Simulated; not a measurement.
SnS2 (CdI2 type): measured values beside static-lattice DFT from the program (plane waves, PAW), each functional on its own relaxed cell.

Basis and source of the measured values:
- a, c: room temperature; as given in arXiv:1803.05430
- gap: indirect; temperature not stated; as given in Joseph M. Gonzalez, Ivan I. Oleynik, Physical review. B. (2016), arXiv:1609.04381
- ΔH_f: room temperature; 298 K; as given in Yubo Zhang, Daniil A. Kitchaev, Julia Yang et al., npj Computational Materials (2018), doi:10.1038/s41524-018-0065-z

| quantity | measured | r²SCAN+D4 |
|---|---|---|
| a (Å) | … | 3.663 |
| c (Å) | … | 6.008 |
| gap (eV) | … | 1.79 |
| ΔH_f (eV/atom) | … | -0.52 |

### Question
Fill in the missing entries.

### Answer

- a (Å), measured: 3.646
- c (Å), measured: 5.893
- gap (eV), measured: 2.18
- ΔH_f (eV/atom), measured: -0.53

Where the basis is not the static lattice, differences also hold thermal and zero-point effects, which the calculations leave out.

The cell was relaxed under the symmetry of its start. Scalar-relativistic: spin–orbit coupling is off unless named, which matters more the heavier the elements.

Potentials: the later of the program's two PAW sets.

The program is a plane-wave DFT code.

Formation energies count from the lowest solids of the elements computed at the same level, not from gases.
